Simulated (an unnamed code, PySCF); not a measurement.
Molecule: C₄H₆, net charge 0, singlet state. 
Geometry from a B3LYP-D3(BJ)/def2-TZVP (unnamed code) optimisation:
```
C
H 1 1.0762
C 1 1.4850 2 129.32
H 3 1.0762 1 129.32 2 0.00
C 1 1.4947 2 129.86 3 -81.22
H 5 1.0847 1 116.94 2 11.34
H 5 1.0895 6 114.30 1 146.14
C 1 1.4947 2 129.86 3 81.22
H 8 1.0847 1 116.94 2 -11.34
H 8 1.0895 9 114.30 3 146.14
```
Charge 0, spin multiplicity 1.

PBE beside other levels, property by property. Valence correlation only, unless marked. Open shells are spin-unrestricted. No spin-orbit coupling. Non-relativistic. CBS(X,Y): correlation extrapolated as X^-3; Hartree-Fock from the larger set. [CCSD(T)-MP2]/basis is that difference in the basis named. Rows marked 298 K are enthalpies with B3LYP-D3(BJ) harmonic zero-point and thermal terms from PySCF. Enthalpies of formation rest on the atoms' values in the G2/97 table (older ones for B and Si), with no core term in the frozen-core levels. The coupled-cluster column (unnamed code) is a level with limits of its own: RI-MP2/CBS(cc-pVTZ,cc-pVQZ)+[CCSD(T)-MP2]/cc-pVTZ.

```csv
property,PBE/def2-TZVPD (unnamed code),CAM-B3LYP/def2-TZVPD (unnamed code),wB97M-V/def2-TZVPD (unnamed code),B2PLYP-D3(BJ)/def2-TZVPD (unnamed code + dftd3),coupled cluster,measured
"C-H bond dissociation enthalpy, 298 K, to C1[C@]2C[C@H]12 + H atom (kcal/mol)",108.1,112.0,113.6,111.1,113.9,-
enthalpy of formation at 298 K by atomisation (kcal/mol),28.5,54.7,51.4,63.7,56.0,51.9
"C-H bond dissociation enthalpy, 298 K, to [CH]1[C@@H]2C[C@H]12 + H atom (kcal/mol)",96.0,99.4,100.7,98.1,101.2,-
```

Measured values: G2/97 table in ASE (Curtiss et al.); they hold spin-orbit effects, which all levels lack, and core correlation, which the frozen-core levels lack. This is an older compilation, not checked against later work.

As the rows show:
- C-H bond dissociation enthalpy, 298 K, to C1[C@]2C[C@H]12 + H atom: PBE lies 5.8 kcal/mol below coupled cluster.
- enthalpy of formation at 298 K by atomisation: PBE lies 23.4 kcal/mol below the measured value.
- C-H bond dissociation enthalpy, 298 K, to [CH]1[C@@H]2C[C@H]12 + H atom: PBE lies 5.2 kcal/mol below coupled cluster.
